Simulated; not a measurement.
**CH3Cl (chloromethane): BCCD(T)/def2-TZVPP**

What is the vertical ionisation energy of CH3Cl (chloromethane) at BCCD(T)/def2-TZVPP? 

The results are computed with an electronic-structure code.

44 further runs of the same task are left out: 44 set aside as unsound or not needed.

**Experimental background.**

NIST CCCBDB quotes, for the gas: vertical ionisation energy 11.29 eV.

The runs below are set against these values where they give the same quantity.

## (1) Starting point

CH3Cl has 5 atoms, charge 0, and is taken as a singlet. As SMILES, `CCl`. The coordinates come from a PBE0-D4/def2-TZVP relaxation.

Bond lengths: C1–Cl2 1.773 Å, C1–H3 1.087 Å, C1–H4 1.088 Å, C1–H5 1.088 Å. Angles: Cl2–C1–H3 108.7°, Cl2–C1–H4 108.7°, Cl2–C1–H5 108.6°, H3–C1–H4 110.3°, H3–C1–H5 110.3°, H4–C1–H5 110.3°.

## (2) The energy at BCCD(T)/def2-TZVPP

in.yaml reads:

```yaml
crystal:
  periodic: [false, false, false]
  atoms:
    - {symbol: C, position_ang: [-0.120900, 0.010000, 0.051300]}
    - {symbol: Cl, position_ang: [1.469400, -0.290800, -0.672500]}
    - {symbol: H, position_ang: [-0.284800, -0.715400, 0.844700]}
    - {symbol: H, position_ang: [-0.880000, -0.097100, -0.720100]}
    - {symbol: H, position_ang: [-0.133800, 1.019700, 0.455100]}
basis:
  gaussian:
    orbitals: def2-TZVPP
accuracy: high
scf:
  omitted_lower_state_checks: [cluster_reference, increment]
correlation:
  method: bccd_t
  frozen_orbitals: {C: 1, Cl: 5, H: 0}
```

Started as:

```sh
$ dft run in.yaml --threads 1 --pin off --max-ram 3480MiB --events-out events.jsonl --progress --plain --runs-dir runs
```

The program printed:

```text
Warning: RAYON_NUM_THREADS=1 ignored (pool sized by the plan → 1); use --threads N
Functional definition: HF
  name "HF"
  exchange = exact_x
  correlation = 0
these checks for a lower state are left out or cut short: cluster_reference, increment
1908 factors; integrals over basis functions are off by at most 4.0e-9 eV
mean field evaluation 1: about -13581.6767 eV, gradient 1.5e1 eV
mean field evaluation 2: about -13581.6799 eV, gradient 1.5e1 eV
mean field evaluation 4: about -13582.3108 eV, gradient 1.4e0 eV
mean field evaluation 8: about -13582.3173 eV, gradient 4.2e-5 eV
mean field -13582.31727388 eV, -499.1409533899 hartree, gradient 1.7e-8 eV, S^2 0.000000; 0 other end points of the search recorded, 0 dependent functions left out
6 core orbitals not correlated: weight in the atoms' cores, before any rotation towards them, 1.000 or more for the frozen orbitals, at most 0.000 for the correlated occupied ones
reference -13582.31727388 eV, -499.1409533899 hartree; 7, 7 occupied and 102, 102 virtual orbitals, 1908 factors
second order -10.15151383 eV of doubles, -0.00000000 eV of singles
cycle   1  -10.71908396 eV  change   -5.7e-1 eV  update   5.8e-2
cycle   2  -10.95289902 eV  change   -2.3e-1 eV  update   1.8e-2
cycle   3  -10.99159301 eV  change   -3.9e-2 eV  update   7.4e-3
cycle   4  -10.99015999 eV  change    1.4e-3 eV  update   1.7e-3
cycle   5  -10.98981137 eV  change    3.5e-4 eV  update   5.4e-4
cycle   6  -10.98985116 eV  change   -4.0e-5 eV  update   1.3e-4
cycle   7  -10.98986143 eV  change   -1.0e-5 eV  update   3.6e-5
cycle   8  -10.98987000 eV  change   -8.6e-6 eV  update   1.0e-5
cycle   9  -10.98986984 eV  change    1.7e-7 eV  update   2.9e-6
cycle  10  -10.98986857 eV  change    1.3e-6 eV  update   8.3e-7
cycle  11  -10.98986904 eV  change   -4.7e-7 eV  update   2.4e-7
cycle  12  -10.98986905 eV  change   -1.1e-8 eV  update   7.9e-8
cycle  13  -10.98986910 eV  change   -5.2e-8 eV  update   3.4e-8
cycle  14  -10.98986911 eV  change   -1.3e-8 eV  update   2.1e-8
cycle  15  -10.98986912 eV  change   -8.3e-9 eV  update   1.7e-8
cycle  16  -10.98986944 eV  change   -3.1e-7 eV  update   1.4e-7
cycle  17  -10.98986943 eV  change    7.0e-9 eV  update   3.3e-8
cycle  18  -10.98986945 eV  change   -2.0e-8 eV  update   1.0e-8
cycle  19  -10.98986945 eV  change   8.4e-11 eV  update   3.0e-9
cycle  20  -10.98986945 eV  change   -1.2e-9 eV  update   1.1e-9
perturbative correction -0.42950027 eV, -0.0157838439 hartree
Total energy: -13593.73664360 eV, -499.5606074868 hartree
Checks for a lower state left out: cluster_reference, increment
```

Wall time 22 s (1 thread of Arm Neoverse V2, shared host); peak memory 1.3 GiB.

## (3) The doublet cation, same level

job.yaml reads:

```yaml
crystal:
  periodic: [false, false, false]
  atoms:
    - {symbol: C, position_ang: [-0.120900, 0.010000, 0.051300]}
    - {symbol: Cl, position_ang: [1.469400, -0.290800, -0.672500]}
    - {symbol: H, position_ang: [-0.284800, -0.715400, 0.844700]}
    - {symbol: H, position_ang: [-0.880000, -0.097100, -0.720100]}
    - {symbol: H, position_ang: [-0.133800, 1.019700, 0.455100]}
basis:
  gaussian:
    orbitals: def2-TZVPP
total_charge: 1
magnetization:
  spin_polarized: true
  initial_magnetization: 1
correlation:
  method: bccd_t
  frozen_orbitals: {C: 1, Cl: 5, H: 0}
accuracy: high
scf:
  omitted_lower_state_checks: [cluster_reference, increment]
```

Started as:

```sh
$ dft run job.yaml --threads 1 --pin off --max-ram 3480MiB --events-out events.jsonl --progress --plain --runs-dir runs
```

The program printed:

```text
Warning: RAYON_NUM_THREADS=1 ignored (pool sized by the plan → 1); use --threads N
[... 4 set-up lines as earlier in the session ...]
these checks for a lower state are left out or cut short: cluster_reference, increment
1908 factors; integrals over basis functions are off by at most 4.0e-9 eV
mean field evaluation 1: about -13570.1643 eV, gradient 1.7e1 eV
mean field evaluation 2: about -13570.1688 eV, gradient 1.7e1 eV
mean field evaluation 4: about -13571.8970 eV, gradient 2.8e0 eV
mean field evaluation 8: about -13572.0588 eV, gradient 1.6e-1 eV
mean field evaluation 16: about -13572.0594 eV, gradient 5.9e-4 eV
mean field evaluation 32: about -13572.0594 eV, gradient 1.2e-4 eV
mean field evaluation 64: about -13572.0594 eV, gradient 4.3e-5 eV
mean field evaluation 96: about -13572.0594 eV, gradient 1.1e-4 eV
mean field evaluation 128: about -13572.0594 eV, gradient 5.0e-3 eV
mean field -13572.05939346 eV, -498.7639832373 hartree, gradient 2.6e-10 eV, S^2 0.762411; 5 other end points of the search recorded, 0 dependent functions left out
6 core orbitals not correlated: weight in the atoms' cores, before any rotation towards them, 1.000 or more for the frozen orbitals, at most 0.000 for the correlated occupied ones
reference -13572.05939346 eV, -498.7639832373 hartree; 7, 6 occupied and 102, 103 virtual orbitals, 1908 factors
second order -8.98851988 eV of doubles, -0.00000000 eV of singles
cycle   1  -9.70605658 eV  change   -7.2e-1 eV  update   6.8e-2
cycle   2  -9.98029313 eV  change   -2.7e-1 eV  update   2.4e-2
cycle   3  -10.02666815 eV  change   -4.6e-2 eV  update   1.6e-2
cycle   4  -10.01773329 eV  change    8.9e-3 eV  update   9.4e-3
cycle   5  -10.01218197 eV  change    5.6e-3 eV  update   4.2e-3
cycle   6  -10.01086245 eV  change    1.3e-3 eV  update   1.6e-3
cycle   7  -10.01048617 eV  change    3.8e-4 eV  update   3.6e-4
cycle   8  -10.01069566 eV  change   -2.1e-4 eV  update   1.5e-4
cycle   9  -10.01065639 eV  change    3.9e-5 eV  update   4.4e-5
cycle  10  -10.01063486 eV  change    2.2e-5 eV  update   1.4e-5
cycle  11  -10.01064285 eV  change   -8.0e-6 eV  update   4.5e-6
cycle  12  -10.01064223 eV  change    6.2e-7 eV  update   1.7e-6
cycle  13  -10.01064269 eV  change   -4.6e-7 eV  update   7.4e-7
cycle  14  -10.01064226 eV  change    4.2e-7 eV  update   4.6e-7
cycle  15  -10.01064201 eV  change    2.5e-7 eV  update   3.8e-7
cycle  16  -10.01064202 eV  change   -1.0e-8 eV  update   3.6e-7
cycle  17  -10.01064199 eV  change    3.4e-8 eV  update   3.6e-7
cycle  18  -10.01064198 eV  change    9.0e-9 eV  update   3.5e-7
cycle  19  -10.01064200 eV  change   -2.0e-8 eV  update   3.5e-7
cycle  20  -10.01064202 eV  change   -1.6e-8 eV  update   3.4e-7
cycle  21  -10.01064202 eV  change  -6.1e-10 eV  update   3.4e-7
cycle  22  -10.01064199 eV  change    3.1e-8 eV  update   3.4e-7
cycle  23  -10.01064197 eV  change    1.2e-8 eV  update   3.4e-7
cycle  24  -10.01064200 eV  change   -2.1e-8 eV  update   3.2e-7
cycle  25  -10.01064219 eV  change   -1.9e-7 eV  update   2.4e-7
cycle  26  -10.01064205 eV  change    1.4e-7 eV  update   9.7e-8
cycle  27  -10.01064201 eV  change    4.4e-8 eV  update   3.2e-8
cycle  28  -10.01064201 eV  change  -5.6e-10 eV  update   1.1e-8
cycle  29  -10.01064201 eV  change   -1.1e-9 eV  update   5.0e-9
cycle  30  -10.01064201 eV  change   2.6e-10 eV  update   3.0e-9
cycle  31  -10.01064201 eV  change   7.2e-10 eV  update   1.7e-9
cycle  32  -10.01064201 eV  change  -1.5e-10 eV  update  8.3e-10
perturbative correction -0.40069371 eV, -0.0147252221 hartree
Total energy: -13582.47072917 eV, -499.1465927678 hartree
Checks for a lower state left out: cluster_reference, increment
```

It took 2.6 min on 1 thread of Arm Neoverse V2, shared host; peak memory 2.8 GiB.

## (4) Outcome

At BCCD(T)/def2-TZVPP, 6 core orbitals frozen:

```
                                                   quantity          value
                                singlet CH3Cl: total energy  -499.56061 Eh
 singlet CH3Cl: correlation energy (6 core orbitals frozen)     -419.7 mEh
                              singlet CH3Cl: (T) correction     -15.78 mEh
                               doublet cation: total energy  -499.14659 Eh
doublet cation: correlation energy (6 core orbitals frozen)     -382.6 mEh
                             doublet cation: (T) correction     -14.73 mEh
          doublet cation: ⟨S²⟩ of the reference determinant          0.762
         vertical ionisation energy (to the doublet cation)      11.266 eV
```

What this shows: The vertical ionisation energy comes to 11.27 eV (260 kcal/mol). The measured vertical value is 11.29 eV (NIST CCCBDB): this level is 0.02 eV (0.2 %) too low. The triples (singlet CH3Cl) make up 3.8 % of the correlation energy. The triples (doublet cation) make up 3.8 % of the correlation energy.
